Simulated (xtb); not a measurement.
xtb input (GFN2-xTB):

```bash
xtb mol.xyz --gfn 2 --sp --chrg 0 --uhf 1
```
mol.xyz:
```
4

C      0.00171763    -0.00263817     0.32505308
F     -0.01708335     1.26042782    -0.06192073
F      1.09904525    -0.61482395    -0.08303830
F     -1.08310698    -0.64384509    -0.07174301
```

Output:

```
-----------------------------------------------------------
     |                   =====================                   |
     |                           x T B                           |
     |                   =====================                   |
     |                         S. Grimme                         |
     |          Mulliken Center for Theoretical Chemistry        |
     |                    University of Bonn                     |
      -----------------------------------------------------------

   xtb is free software: you can redistribute it and/or modify it under
   the terms of the GNU Lesser General Public License as published by
   the Free Software Foundation, either version 3 of the License, or
   (at your option) any later version.

   xtb is distributed in the hope that it will be useful,
   but WITHOUT ANY WARRANTY; without even the implied warranty of
   MERCHANTABILITY or FITNESS FOR A PARTICULAR PURPOSE.  See the
   GNU Lesser General Public License for more details.

   Cite this work as:
   * C. Bannwarth, E. Caldeweyher, S. Ehlert, A. Hansen, P. Pracht,
     J. Seibert, S. Spicher, S. Grimme, WIREs Comput. Mol. Sci., 2020, 11,
     e01493. DOI: 10.1002/wcms.1493

   for GFN2-xTB:
   * C. Bannwarth, S. Ehlert and S. Grimme., J. Chem. Theory Comput., 2019,
     15, 1652-1671. DOI: 10.1021/acs.jctc.8b01176
   for GFN1-xTB:
   * S. Grimme, C. Bannwarth, P. Shushkov, J. Chem. Theory Comput., 2017,
     13, 1989-2009. DOI: 10.1021/acs.jctc.7b00118
   for GFN0-xTB:
   * P. Pracht, E. Caldeweyher, S. Ehlert, S. Grimme, ChemRxiv, 2019, preprint.
     DOI: 10.26434/chemrxiv.8326202.v1
   for GFN-FF:
   * S. Spicher and S. Grimme, Angew. Chem. Int. Ed., 2020, 59, 15665-15673.
     DOI: 10.1002/anie.202004239

   for ALPB and GBSA implicit solvation:
   * S. Ehlert, M. Stahn, S. Spicher, S. Grimme, J. Chem. Theory Comput.,
     2021, 17, 4250-4261. DOI: 10.1021/acs.jctc.1c00471

   for ddCOSMO and CPCM-X implicit solvation:
   * M. Stahn, S. Ehlert, S. Grimme, J. Phys. Chem. A,
     2023, XX, XXXX-XXXX. DOI: 10.1021/acs.jpca.3c04382

   for DFT-D4:
   * E. Caldeweyher, C. Bannwarth and S. Grimme, J. Chem. Phys., 2017,
     147, 034112. DOI: 10.1063/1.4993215
   * E. Caldeweyher, S. Ehlert, A. Hansen, H. Neugebauer, S. Spicher,
     C. Bannwarth and S. Grimme, J. Chem. Phys., 2019, 150, 154122.
     DOI: 10.1063/1.5090222
   * E. Caldeweyher, J.-M. Mewes, S. Ehlert and S. Grimme, Phys. Chem. Chem. Phys.
     2020, 22, 8499-8512. DOI: 10.1039/D0CP00502A

   for sTDA-xTB:
   * S. Grimme and C. Bannwarth, J. Chem. Phys., 2016, 145, 054103.
     DOI: 10.1063/1.4959605

   in the mass-spec context:
   * V. Asgeirsson, C. Bauer and S. Grimme, Chem. Sci., 2017, 8, 4879.
     DOI: 10.1039/c7sc00601b
   * J. Koopman and S. Grimme, ACS Omega 2019, 4, 12, 15120-15133.
     DOI: 10.1021/acsomega.9b02011

   for metadynamics refer to:
   * S. Grimme, J. Chem. Theory Comput., 2019, 155, 2847-2862
     DOI: 10.1021/acs.jctc.9b00143

   for SPH calculations refer to:
   * S. Spicher and S. Grimme, J. Chem. Theory Comput., 2021, 17, 1701-1714
     DOI: 10.1021/acs.jctc.0c01306

   for ONIOM refer to:
   * C. Plett, A. Katbashev, S. Ehlert, S. Grimme, M. Bursch,
     Phys. Chem. Chem. Phys., 2023, 25, 17860-17868. DOI: 10.1039/D3CP02178E

   for DIPRO refer to:
   * J. Kohn, N. Gildemeister, S. Grimme, D. Fazzi, A. Hansen,
     J. Chem. Phys., 2023, just accepted.

   for PTB refer to:
   * S. Grimme, M. Mueller, A. Hansen, J. Chem. Phys., 2023, 158, 124111.
     DOI: 10.1063/5.0137838

   with help from (in alphabetical order)
   P. Atkinson, C. Bannwarth, F. Bohle, G. Brandenburg, E. Caldeweyher
   M. Checinski, S. Dohm, S. Ehlert, S. Ehrlich, I. Gerasimov, C. Hölzer
   A. Katbashev, J. Kohn, J. Koopman, C. Lavigne, S. Lehtola, F. März, M. Müller,
   F. Musil, H. Neugebauer, J. Pisarek, C. Plett, P. Pracht, F. Pultar,
   J. Seibert, P. Shushkov, S. Spicher, M. Stahn, M. Steiner, T. Strunk,
   J. Stückrath, T. Rose, and J. Unsleber

   ID    Z sym.   atoms
    1    6 C      1
    2    9 F      2-4

           -------------------------------------------------
          |                Calculation Setup                |
           -------------------------------------------------

           -------------------------------------------------
          |                 G F N 2 - x T B                 |
           -------------------------------------------------

        Reference                      10.1021/acs.jctc.8b01176
      * Hamiltonian:
        H0-scaling (s, p, d)           1.850000    2.230000    2.230000
        zeta-weighting                 0.500000
      * Dispersion:
        s8                             2.700000
        a1                             0.520000
        a2                             5.000000
        s9                             5.000000
      * Repulsion:
        kExp                           1.500000    1.000000
        rExp                           1.000000
      * Coulomb:
        alpha                          2.000000
        third order                    shell-resolved
        anisotropic                    true
        a3                             3.000000
        a5                             4.000000
        cn-shift                       1.200000
        cn-exp                         4.000000
        max-rad                        5.000000

          ...................................................
          :                      SETUP                      :
          :.................................................:
          :  # basis functions                  16          :
          :  # atomic orbitals                  16          :
          :  # shells                            8          :
          :  # electrons                        25          :
          :  max. iterations                   250          :
          :  Hamiltonian                  GFN2-xTB          :
          :  restarted?                      false          :
          :  GBSA solvation                  false          :
          :  PC potential                    false          :
          :  electronic temp.          300.0000000     K    :
          :  accuracy                    1.0000000          :
          :  -> integral cutoff          0.2500000E+02      :
          :  -> integral neglect         0.1000000E-07      :
          :  -> SCF convergence          0.1000000E-05 Eh   :
          :  -> wf. convergence          0.1000000E-03 e    :
          :  Broyden damping             0.4000000          :
          :  net charge                          0          :
          :  unpaired electrons                  1          :
          ...................................................

 iter      E             dE          RMSdq      gap      omega  full diag
   1    -16.2723484 -0.162723E+02  0.458E+00   13.24       0.0  T
   2    -16.2864975 -0.141491E-01  0.239E+00   13.35       1.0  T
   3    -16.2870376 -0.540139E-03  0.116E+00   13.29       1.0  T
   4    -16.2874130 -0.375406E-03  0.120E-01   13.28       1.0  T
   5    -16.2874131 -0.954161E-07  0.258E-02   13.28       1.9  T
   6    -16.2874146 -0.144957E-05  0.203E-03   13.28      24.7  T
   7    -16.2874146 -0.530134E-08  0.416E-04   13.28     120.3  T
   8    -16.2874146 -0.346830E-09  0.352E-05   13.28    1419.7  T

   *** convergence criteria satisfied after 8 iterations ***

         #    Occupation            Energy/Eh            Energy/eV
      -------------------------------------------------------------
         1        2.0000           -0.9101978             -24.7677
       ...           ...                  ...                  ...
         7        2.0000           -0.6391286             -17.3916
         8        2.0000           -0.5784718             -15.7410
         9        2.0000           -0.5784718             -15.7410
        10        2.0000           -0.5680504             -15.4574
        11        2.0000           -0.5680504             -15.4574
        12        2.0000           -0.5673782             -15.4391
        13        1.0000           -0.4106254             -11.1737 (HOMO)
        14                          0.0772961               2.1033 (LUMO)
        15                          0.1138506               3.0980
        16                          0.1138506               3.0980
      -------------------------------------------------------------
                  HL-Gap            0.4879215 Eh           13.2770 eV
             Fermi-level           -0.3278332 Eh           -8.9208 eV

 SCC (total)                   0 d,  0 h,  0 min,  0.005 sec
 SCC setup                      ...        0 min,  0.000 sec (  4.211%)
 Dispersion                     ...        0 min,  0.000 sec (  1.190%)
 classical contributions        ...        0 min,  0.000 sec (  0.822%)
 integral evaluation            ...        0 min,  0.001 sec ( 14.439%)
 iterations                     ...        0 min,  0.003 sec ( 52.549%)
 molecular gradient             ...        0 min,  0.001 sec ( 21.092%)
 printout                       ...        0 min,  0.000 sec (  5.050%)

         :::::::::::::::::::::::::::::::::::::::::::::::::::::
         ::                     SUMMARY                     ::
         :::::::::::::::::::::::::::::::::::::::::::::::::::::
         :: total energy             -16.249840987504 Eh    ::
         :: gradient norm              0.006556976518 Eh/a0 ::
         :: HOMO-LUMO gap             13.277020277450 eV    ::
         ::.................................................::
         :: SCC energy               -16.287414570963 Eh    ::
         :: -> isotropic ES            0.025287613666 Eh    ::
         :: -> anisotropic ES          0.003577058502 Eh    ::
         :: -> anisotropic XC         -0.014286132729 Eh    ::
         :: -> dispersion             -0.000962583343 Eh    ::
         :: repulsion energy           0.037573583459 Eh    ::
         :: add. restraining           0.000000000000 Eh    ::
         :: total charge               0.000000000000 e     ::
         :::::::::::::::::::::::::::::::::::::::::::::::::::::

           -------------------------------------------------
          |                Property Printout                |
           -------------------------------------------------

    * Orbital Energies and Occupations

         #    Occupation            Energy/Eh            Energy/eV
      -------------------------------------------------------------
         1        2.0000           -0.9101978             -24.7677
         2        2.0000           -0.8995990             -24.4793
         3        2.0000           -0.8995990             -24.4793
         4        2.0000           -0.6869469             -18.6928
         5        2.0000           -0.6474228             -17.6173
         6        2.0000           -0.6474228             -17.6173
         7        2.0000           -0.6391286             -17.3916
         8        2.0000           -0.5784718             -15.7410
         9        2.0000           -0.5784718             -15.7410
        10        2.0000           -0.5680504             -15.4574
        11        2.0000           -0.5680504             -15.4574
        12        2.0000           -0.5673782             -15.4391
        13        1.0000           -0.4106254             -11.1737 (HOMO)
        14                          0.0772961               2.1033 (LUMO)
        15                          0.1138506               3.0980
        16                          0.1138506               3.0980
      -------------------------------------------------------------
                  HL-Gap            0.4879215 Eh           13.2770 eV
             Fermi-level           -0.3278332 Eh           -8.9208 eV

     #   Z          covCN         q      C6AA      α(0)
Note: The following floating-point exceptions are signalling: IEEE_UNDERFLOW_FLAG IEEE_DENORMAL
normal termination of xtb
     1   6 C        2.353     0.397    21.094     7.471
     2   9 F        0.787    -0.132    10.561     3.839
     3   9 F        0.787    -0.132    10.561     3.839
     4   9 F        0.787    -0.132    10.561     3.839

 Mol. C6AA /au·bohr⁶  :        202.247926
 Mol. C8AA /au·bohr⁸  :       4151.982054
 Mol. α(0) /au        :         18.987533

Wiberg/Mayer (AO) data.
largest (>0.10) Wiberg bond orders for each atom

 ---------------------------------------------------------------------------
     #   Z sym  total        # sym  WBO       # sym  WBO       # sym  WBO
 ---------------------------------------------------------------------------
     1   6 C    3.245 --     4 F    1.082     2 F    1.082     3 F    1.082
     2   9 F    1.215 --     1 C    1.082
     3   9 F    1.215 --     1 C    1.082
     4   9 F    1.215 --     1 C    1.082
 ---------------------------------------------------------------------------

Topologies differ in total number of bonds
Writing topology from bond orders to xtbtopo.mol

molecular dipole:
                 x           y           z       tot (Debye)
 q only:        0.002      -0.002       0.298
   full:        0.001      -0.002       0.281       0.714
molecular quadrupole (traceless):
                xx          xy          yy          xz          yz          zz
 q only:       -0.634      -0.000      -0.634       0.010      -0.015       1.269
  q+dip:       -1.307      -0.000      -1.307       0.021      -0.032       2.614
   full:       -1.237      -0.000      -1.237       0.020      -0.030       2.475

           -------------------------------------------------
          | TOTAL ENERGY              -16.249840987504 Eh   |
          | GRADIENT NORM               0.006556976518 Eh/α |
          | HOMO-LUMO GAP              13.277020277450 eV   |
           -------------------------------------------------

------------------------------------------------------------------------
------------------------------------------------------------------------
 total:
 SCF:
```
